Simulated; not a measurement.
**Property card for Au**

Au:
```yaml
crystal:
  lattice:
    - [0.00000, 2.02317, 2.02317]
    - [2.02317, 0.00000, 2.02317]
    - [2.02317, 2.02317, 0.00000]
  atoms:
    - { symbol: Au, position: [0.00000, 0.00000, 0.00000] }
```

Space group Fm-3m (No. 225), fcc (Cu type); conventional cell a = 4.0463 Å, b = 4.0463 Å, c = 4.0463 Å, α = 90.00°, β = 90.00°, γ = 90.00°.

Method: LDA (plane waves, PAW). The cell and atoms are relaxed at this level. Other levels are named where they apply.

**Cell and energy**

- Volume per atom: 16.56 Å³
- Density: 19.75 g/cm³

**Electronic structure**

- Electronic character: metallic (no gap)
- Density of states at the Fermi level: 0.28 states/eV per atom (mean over ±0.08 eV)

**Mechanics**

Bulk modulus (Birch–Murnaghan fit): 194 GPa
Pressure derivative B′: 5.8
Elastic constants (relaxed ions, GPa): C11 = 214, C12 = 186, C44 = 37.5
Mechanical stability: stable (all eigenvalues of C positive)
Hill bulk and shear moduli: 195 and 25.3 GPa
Young's modulus: 72.7 GPa
Poisson's ratio: 0.44
Debye temperature from the elastic constants: 150 K

**Phonons**

* **Dynamical stability on the path**: stable (no imaginary branch)
* **Zero-point energy**: 17.3 meV/atom
* **Vibrational entropy at 300 K**: 47.4 J/(K·mol of atoms)

Measured values beside these (the calculation is for a static lattice, so differences also hold thermal and zero-point effects unless the basis says static lattice):

| quantity | measured | LDA | basis and source |
|---|---|---|---|
| a (Å) | 4.062 | 4.046 | static lattice; 0 K; static lattice: zero-point anharmonic expansion removed; as given in Daniel Mejia-Rodriguez, S. B. Trickey, Physical review. B. (2018), arXiv:1807.09216 |
| B₀ (GPa) | 182 | 194 | static lattice; 0 K; 0 K value with the zero-point phonon effect removed; as given in Daniel Mejia-Rodriguez, S. B. Trickey, Physical review. B. (2018), arXiv:1807.09216 |
| C11 (GPa) | 202 | 214 | 0 K or low temperature; 0 K; extrapolated to 0 K; zero-point effects included; as given in Cristiano Malica, Andrea Dal Corso, Journal of Physics Condensed Matter (2021), arXiv:2109.00459 |
| C12 (GPa) | 170 | 186 | 0 K or low temperature; 0 K; extrapolated to 0 K; zero-point effects included; as given in Cristiano Malica, Andrea Dal Corso, Journal of Physics Condensed Matter (2021), arXiv:2109.00459 |
| C44 (GPa) | 45.4 | 37.5 | 0 K or low temperature; 0 K; extrapolated to 0 K; zero-point effects included; as given in Cristiano Malica, Andrea Dal Corso, Journal of Physics Condensed Matter (2021), arXiv:2109.00459 |

The LDA relaxation kept the symmetry of its start. As this level gives no gap, shear constants depend on the k-mesh and smearing (Fermi–Dirac, 0.1 eV here). As this level gives no gap, phonon frequencies hold no LO–TO term and depend on the k-mesh and smearing (Fermi–Dirac, 0.1 eV here). Scalar-relativistic: spin–orbit coupling is off unless named, which matters more the heavier the elements.

Potentials: the earlier of the program's two PAW sets. The files were generated under PBE; for other functionals the program regenerates the frozen cores, and for LDA and PBEsol the local potential too.
